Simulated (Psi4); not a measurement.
# doublet [C2H4O2]−: levels of theory compared

Aim: a comparison of 3 runs (UHF/3-21G, UB3LYP/6-31G*, UHSE06/6-311+G**) of doublet [C2H4O2]−. 

The results are computed with Psi4 1.11.

**Experimental background.**

Raman jet spectroscopy of methyl methanoate diluted in helium and cooled in a supersonic expansion gives most of the fundamentals considered here [2]. The C=O stretch ν5 lies at 1755 cm⁻¹ [2]. In the CH₃ bending region, the symmetric bend ν6 is at 1465 cm⁻¹, the asymmetric bend ν7 at 1452 ± 4 cm⁻¹ and the umbrella mode ν8 at 1438 cm⁻¹ [2]. The in-plane C–H bend ν9 follows at 1370 cm⁻¹ and its out-of-plane counterpart ν13 at 1024 ± 4 cm⁻¹ [2]. The out-of-phase C–O/O–C stretch, mixed with in-plane CH₃ wagging, is at 1210 cm⁻¹ (ν10), the in-phase stretch at 928 cm⁻¹ (ν14), and the out-of-plane CH₃ wag, which may overlap ν11, at 1167 cm⁻¹ (ν12) [2]. Of the skeletal modes, ν15, which combines O=C–O and C–O–C bending with opposite signs, is at 769 cm⁻¹, and the C–O–C=O torsion ν16 at 332 ± 4 cm⁻¹ [2]. The C–O–C bend ν17 appears as an asymmetric double peak at 312 and 315 cm⁻¹ [2]. The values given with ± 4 cm⁻¹ are for bands without a sharp Q-branch and are mean positions of rotational maxima, not resolved band origins [2].

For the methyl torsion ν18, the jet spectrum gives 132 ± 4 cm⁻¹, again from rotational maxima, in agreement with an earlier infrared value of 130 cm⁻¹ quoted in the same work [2]. The very low barrier of this torsion in methyl esters, about 5 kJ mol⁻¹, leads the source to regard the mode as unsuitable for benchmarking harmonic calculations [2]. In an argon matrix at 11 K, formed by recondensing irradiated methanol ice, the C=O stretch is found at 1746.7 cm⁻¹ [1]. This is about 8 cm⁻¹ below the jet value, a difference that may reflect the argon environment. A harmonic calculation omits the anharmonicity that lowers the measured C=O fundamental, typically by roughly 30 cm⁻¹.

Sources

[1] "VIZSLA -- Versatile Ice Zigzag Sublimation Setup for Laboratory Astrochemistry" (2021, arXiv:2107.00445)
[2] "Quantifying Conformational Isomerism in Chain Molecules by Linear Raman Spectroscopy: The Case of Methyl Esters" (2021, doi:10.3390/molecules26154523)

This is context; the session makes no direct comparison.

## (1) The molecule

The species is [C2H4O2]− (8 atoms), meant as a doublet with charge -1. SMILES of the parent species: `COC=O`. The shape is that of a PBE0-D4/def2-TZVP optimisation. That shape belongs to the parent species and isn't relaxed for this state.

Bond lengths: C1–O2 1.427 Å, O2–C3 1.330 Å, C3–O4 1.196 Å, C1–H5 1.091 Å, C1–H6 1.087 Å, C1–H7 1.091 Å, C3–H8 1.100 Å. Angles: C1–O2–C3 115.2°, O2–C3–O4 125.8°, O2–C1–H5 110.5°, O2–C1–H6 105.9°, O2–C1–H7 110.5°, O2–C3–H8 109.2°, O4–C3–H8 125.0°, H5–C1–H6 110.6°, H5–C1–H7 108.9°, H6–C1–H7 110.6°.

## (2) The energy at UHF/3-21G (run 1)

c2h4o2.json reads:

```json
{
  "schema_name": "qcschema_input",
  "schema_version": 1,
  "molecule": {
    "schema_name": "qcschema_molecule",
    "schema_version": 2,
    "symbols": ["C", "O", "C", "O", "H", "H", "H", "H"],
    "geometry": [0.02362158, 1.91618229, -0.21486186, 0.12415501, -0.17328789, 1.4883483, 0.03118048, -2.44114821, 0.40950365, -0.12509987, -2.8434709, -1.80884585, -1.73193399, 1.88235619, -1.29427342, 0.11810788, 3.60068416, 0.95733525, 1.61363714, 1.85514414, -1.52482001, 0.12094247, -3.90436315, 1.88235619],
    "molecular_charge": -1,
    "molecular_multiplicity": 2,
    "fix_symmetry": "c1"
  },
  "driver": "energy",
  "model": {
    "method": "hf",
    "basis": "3-21G"
  },
  "keywords": {
    "reference": "uhf",
    "puream": true,
    "e_convergence": 1e-09,
    "d_convergence": 1e-08,
    "scf_type": "pk",
    "maxiter": 200,
    "scf_properties": ["DIPOLE", "MULLIKEN_CHARGES", "QUADRUPOLE"]
  }
}
```

On the command line:

```console
$ psi4 --qcschema c2h4o2.json -n 1 --memory 1600MB
```

stdout:

```text
[...]
  Running in c1 symmetry.
[...]
  Nuclear repulsion =  122.958865073262530
[...]
  Multiplicity = 2
[...]
  Nalpha       = 17
  Nbeta        = 16
[...]
    Number of basis functions: 44
[...]
   @UHF iter   1:  -226.25712526862392   -6.04890e-01   1.14315e-02 ADIIS/DIIS
[...]
   @UHF iter  16:  -226.37001939188664   -3.69482e-13   4.03820e-09 DIIS
[...]
   @S^2 Observed:                7.612828909E-01
[...]
  @UHF Final Energy:  -226.37001939188664
   => Energetics <=
    Nuclear Repulsion Energy =            122.9588650732625297
    One-Electron Energy =                -562.6540876615821389
    Two-Electron Energy =                 213.3252031964329660
    Total Energy =                       -226.3700193918866432
  UHF NO Occupations:
  HONO-2 :   15  A 1.9980916
  HONO-1 :   16  A 1.9971128
[...]
 Multipole Moments:
 ------------------------------------------------------------------------------------
     Multipole            Electronic (a.u.)      Nuclear  (a.u.)        Total (a.u.)
 ------------------------------------------------------------------------------------
 L = 1.  Multiply by 2.5417464519 to convert [e a0] to [Debye]
 Dipole X            :          0.0006452            0.0345717            0.0352169
 Dipole Y            :         -1.8527087            3.3892693            1.5365606
 Dipole Z            :          0.2271808            0.1012125            0.3283932
 Magnitude           :                                                    1.5716554
 L = 2.  Multiply by 1.3450342976 to convert [e a0^2] to [Debye ang]
 Quadrupole XX       :        -25.4597447            5.8836255          -19.5761192
 Quadrupole XY       :         -2.7475017            2.5080830           -0.2394187
[...]
```

The result, in JSON:

```text
{
 "driver": "energy",
 "model": {
  "method": "hf",
  "basis": "3-21G"
 },
 "success": true,
 "return_result": -226.37001939188664,
 "properties": {
  "calcinfo_nbasis": 44,
  "calcinfo_nmo": 44,
  "calcinfo_nalpha": 17,
  "calcinfo_nbeta": 16,
  "calcinfo_natom": 8,
  "nuclear_repulsion_energy": 122.95886507326253,
  "return_energy": -226.37001939188664,
  "scf_one_electron_energy": -562.6540876615821,
  "scf_two_electron_energy": 213.32520319643297,
  "scf_dipole_moment": [0.035216863829531195, 1.536560592454725, 0.3283932037823162],
  "scf_total_energy": -226.37001939188664,
  "scf_iterations": 16
 }
}
```

Run time: 1.8 s. Hardware: 1 thread of Intel Xeon Platinum 8488C (Sapphire Rapids), shared host; peak memory 0.19 GiB.

## (3) A single-point energy at UB3LYP/6-31G(d) (spherical functions) (run 2)

c2h4o2.inp reads:

```
memory 1600 mb

molecule system {
  -1 2
  C      0.012500     1.014000    -0.113700
  O      0.065700    -0.091700     0.787600
  C      0.016500    -1.291800     0.216700
  O     -0.066200    -1.504700    -0.957200
  H     -0.916500     0.996100    -0.684900
  H      0.062500     1.905400     0.506600
  H      0.853900     0.981700    -0.806900
  H      0.064000    -2.066100     0.996100
  symmetry c1
}

set reference uks
set puream true
set e_convergence 1e-09
set d_convergence 1e-08
set scf_type pk
set dft_radial_points 99
set dft_spherical_points 590
set maxiter 200

E, wfn = energy('b3lyp/6-31G*', return_wfn=True)
oeprop(wfn, 'MULLIKEN_CHARGES', 'MAYER_INDICES', 'WIBERG_LOWDIN_INDICES')
```

On the command line:

```console
$ psi4 -i c2h4o2.inp -o c2h4o2.out -n 1
```

c2h4o2.out:

```text
[...]
  Running in c1 symmetry.
[...]
  Nuclear repulsion =  122.958865102773274
[...]
  Multiplicity = 2
[...]
  Nalpha       = 17
  Nbeta        = 16
[...]
    Number of basis functions: 64
[...]
   @UKS iter   1:  -228.59064037865573   -3.46956e-02   1.33773e-02 ADIIS/DIIS
[...]
   @UKS iter  14:  -228.94083013114883   -6.53699e-13   9.39302e-09 DIIS
[...]
   @S^2 Observed:                7.531180392E-01
[...]
  @UKS Final Energy:  -228.94083013114883
   => Energetics <=
    Nuclear Repulsion Energy =            122.9588651027732737
    One-Electron Energy =                -564.4868939630482600
    Two-Electron Energy =                 236.7933741441576103
    DFT Exchange-Correlation Energy =     -24.2061754150314847
    Empirical Dispersion Energy =           0.0000000000000000
    VV10 Nonlocal Energy =                  0.0000000000000000
    Total Energy =                       -228.9408301311488287
[...]
 Multipole Moments:
 ------------------------------------------------------------------------------------
     Multipole            Electronic (a.u.)      Nuclear  (a.u.)        Total (a.u.)
 ------------------------------------------------------------------------------------
 L = 1.  Multiply by 2.5417464519 to convert [e a0] to [Debye]
 Dipole X            :          0.0034929            0.0345717            0.0380646
 Dipole Y            :         -2.0532542            3.3892693            1.3360151
 Dipole Z            :          0.2916012            0.1012125            0.3928136
 Magnitude           :                                                    1.3930857
[...]
```

Wall time 20 s (1 thread of Intel Xeon Platinum 8488C (Sapphire Rapids), shared host); peak memory 1 GiB.

## (4) Energy and gradient at UHSE06/6-311+G(d,p) (run 3)

c2h4o2.json reads:

```json
{
 "schema_name": "qcschema_input",
 "schema_version": 1,
 "molecule": {
  "schema_name": "qcschema_molecule",
  "schema_version": 2,
  "symbols": ["C", "O", "C", "O", "H", "H", "H", "H"],
  "geometry": [0.02362158, 1.91618229, -0.21486186, 0.12415501, -0.17328789, 1.4883483, 0.03118048, -2.44114821, 0.40950365, -0.12509987, -2.8434709, -1.80884585, -1.73193399, 1.88235619, -1.29427342, 0.11810788, 3.60068416, 0.95733525, 1.61363714, 1.85514414, -1.52482001, 0.12094247, -3.90436315, 1.88235619],
  "molecular_charge": -1,
  "molecular_multiplicity": 2,
  "fix_symmetry": "c1",
  "fix_com": true,
  "fix_orientation": true
 },
 "driver": "gradient",
 "model": {
  "method": "hse06",
  "basis": "6-311+G**"
 },
 "keywords": {
  "reference": "uks",
  "puream": true,
  "e_convergence": 1e-09,
  "d_convergence": 1e-08,
  "scf_type": "pk",
  "dft_radial_points": 99,
  "dft_spherical_points": 590,
  "maxiter": 200
 }
}
```

On the command line:

```console
$ psi4 --qcschema c2h4o2.json -n 1 --memory 1600MB
```

stdout:

```text
[...]
  Running in c1 symmetry.
[...]
  Nuclear repulsion =  122.958865073262530
[...]
  Multiplicity = 2
[...]
  Nalpha       = 17
  Nbeta        = 16
[...]
    Number of basis functions: 112
[...]
   @UKS iter   1:  -228.36065133230272   -2.56870e-02   8.74594e-03 ADIIS/DIIS
[...]
   @UKS iter  20:  -228.85102195051991   -1.43245e-11   3.15317e-09 DIIS
[...]
   @S^2 Observed:                7.500981131E-01
[...]
  @UKS Final Energy:  -228.85102195051991
   => Energetics <=
    Nuclear Repulsion Energy =            122.9588650732625297
    One-Electron Energy =                -560.1477533754335809
    Two-Electron Energy =                 231.1637678448188638
    DFT Exchange-Correlation Energy =     -22.8259014931677271
    Empirical Dispersion Energy =           0.0000000000000000
    VV10 Nonlocal Energy =                  0.0000000000000000
    Total Energy =                       -228.8510219505199075
[...]
  -Total Gradient:
     Atom            X                  Y                   Z
    ------   -----------------  -----------------  -----------------
       1       -0.000087123550    -0.002842528666    -0.001182217763
       2        0.000182393795     0.011213812823     0.001219600019
       3       -0.001097030140    -0.007074654987    -0.014962831678
       4        0.000785019869     0.004824620025     0.010783868910
       5        0.001841249756    -0.002139528642     0.000358689343
       6        0.000140777667    -0.001968227437     0.002273012859
       7       -0.001829727660    -0.002115585957     0.000634005432
       8        0.000065220391     0.000099226484     0.000887934126
[...]
```

The result, in JSON:

```text
{
 "driver": "gradient",
 "model": {
  "method": "hse06",
  "basis": "6-311+G**"
 },
 "success": true,
 "return_result": [-8.712355003719758e-05, -0.0028425286658775376, -0.0011822177628076844, 0.00018239379530446756, 0.011213812823114344, 0.0012196000185451805, -0.0010970301400315269, -0.007074654986892586, -0.01496283167780138, 0.0007850198693580175, 0.004824620025210571, 0.010783868909674865, 0.001841249755909824, -0.0021395286416937397, 0.0003586893430731902, 0.00014077766670831694, -0.001968227437277925, 0.002273012858852924, -0.001829727660271785, -0.002115585956781006, 0.0006340054319495109, 6.522039051998219e-05, 9.922648353577479e-05, 0.0008879341259960538],
 "properties": {
  "calcinfo_nbasis": 112,
  "calcinfo_nmo": 112,
  "calcinfo_nalpha": 17,
  "calcinfo_nbeta": 16,
  "calcinfo_natom": 8,
  "nuclear_repulsion_energy": 122.95886507326253,
  "return_energy": -228.8510219505199,
  "return_gradient": [-8.712355003719758e-05, -0.0028425286658775376, -0.0011822177628076844, 0.00018239379530446756, 0.011213812823114344, 0.0012196000185451805, -0.0010970301400315269, -0.007074654986892586, -0.01496283167780138, 0.0007850198693580175, 0.004824620025210571, 0.010783868909674865, 0.001841249755909824, -0.0021395286416937397, 0.0003586893430731902, 0.00014077766670831694, -0.001968227437277925, 0.002273012858852924, -0.001829727660271785, -0.002115585956781006, 0.0006340054319495109, 6.522039051998219e-05, 9.922648353577479e-05, 0.0008879341259960538],
  "scf_one_electron_energy": -560.1477533754336,
  "scf_two_electron_energy": 231.16376784481886,
  "scf_xc_energy": -22.825901493167727,
  "scf_dipole_moment": [-0.031447274757096355, -0.345516456067422, -0.0916635510196182],
  "scf_total_energy": -228.8510219505199,
  "scf_total_gradient": [-8.712355003719758e-05, -0.0028425286658775376, -0.0011822177628076844, 0.00018239379530446756, 0.011213812823114344, 0.0012196000185451805, -0.0010970301400315269, -0.007074654986892586, -0.01496283167780138, 0.0007850198693580175, 0.004824620025210571, 0.010783868909674865, 0.001841249755909824, -0.0021395286416937397, 0.0003586893430731902, 0.00014077766670831694, -0.001968227437277925, 0.002273012858852924, -0.001829727660271785, -0.002115585956781006, 0.0006340054319495109, 6.522039051998219e-05, 9.922648353577479e-05, 0.0008879341259960538],
  "scf_iterations": 20
 }
}
```

Wall time 1.8 min (1 thread of Intel Xeon Platinum 8488C (Sapphire Rapids), shared host); peak memory 0.81 GiB.

## (5) All runs side by side

```
run                                level         integration grid      task  energy (Eh)  HOMO energy (eV)  LUMO energy (eV)   ⟨S²⟩  wall time
  1                            UHF/3-21G                        –    energy  -226.370019              2.57             12.73  0.761      1.8 s
  2  UB3LYP/6-31G* (spherical functions)  99 radial × 590 angular    energy  -228.940830              6.11              8.02  0.753       20 s
  3                     UHSE06/6-311+G**  99 radial × 590 angular  gradient  -228.851022              2.58              2.89  0.750    1.8 min
```

## (6) Outcome

| quantity | value |
| --- | --- |
| run 3: total energy | -228.85102 Eh |
| run 3: HOMO energy (highest over α and β) | 2.58 eV |
| run 3: LUMO energy (lowest over α and β) | 2.89 eV |
| run 3: ⟨S²⟩ | 0.750 |
| run 3: largest force on an atom | 0.853 eV/Å |

In words: Totals of different functionals can't be ranked against each other. In runs 1, 2, 3 the HOMO lies above zero, so the outermost electron may be held by the basis alone. All runs together took 2.2 min, the longest 1.8 min.
